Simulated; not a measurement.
We consider rock-salt TiC, described by HSE06 (PAW).

Settings: plane-wave cutoff 520 eV, 14×14×14 k mesh, Fermi–Dirac smearing of a width set by the program, no spin polarisation, scalar-relativistic PAW data made under PBE.

Cell (relaxed at this level):

Space group Fm-3m (No. 225); a = 4.305 Å, b = 4.305 Å, c = 4.305 Å, α = 90.00°, β = 90.00°, γ = 90.00°

| atom | site | symmetry | x | y | z |
|---|---|---|---|---|---|
| Ti | 4a | m-3m | 0.0000 | 0.0000 | 0.0000 |
| C | 4b | m-3m | 0.5000 | 0.5000 | 0.5000 |
(The calculation used a cell of 2 atoms; values per cell refer to that cell.)

**Question.** Estimate the polycrystal shear modulus (Hill average), elastic constant C44, Young modulus, elastic constant C11, Voigt–Reuss–Hill bulk modulus and elastic constant C12 that the calculation returns.

**Answer.** 
polycrystal shear modulus (Hill average): 205 GPa
elastic constant C44: 204 GPa
Young modulus: 494 GPa
elastic constant C11: 552 GPa
Voigt–Reuss–Hill bulk modulus: 276 GPa
elastic constant C12: 138 GPa

Measured, for comparison: elastic constant C44 175 GPa (temperature not stated, no zero-point or thermal correction; as tabulated in Jochym et al. (1999), arXiv:1301.6077); elastic constant C11 500 GPa (temperature not stated, no zero-point or thermal correction, our sources range from 500 to 514; as tabulated in Jochym et al. (1999), arXiv:1301.6077); elastic constant C12 113 GPa (temperature not stated, no zero-point or thermal correction, our sources range from 106 to 113; as tabulated in Jochym et al. (1999), arXiv:1301.6077). Computed (rounded) less measured: elastic constant C44 +17 %, elastic constant C11 +10 % (+7 % to +10 % over the range), elastic constant C12 +22 % (+22 % to +30 % over the range).

Note: hybrids on metals are sensitive to the k mesh.

Elastic constants are with the ions relaxed.

Computed values are for the static lattice.

Cost on a shared machine: very roughly 80 core-minutes.
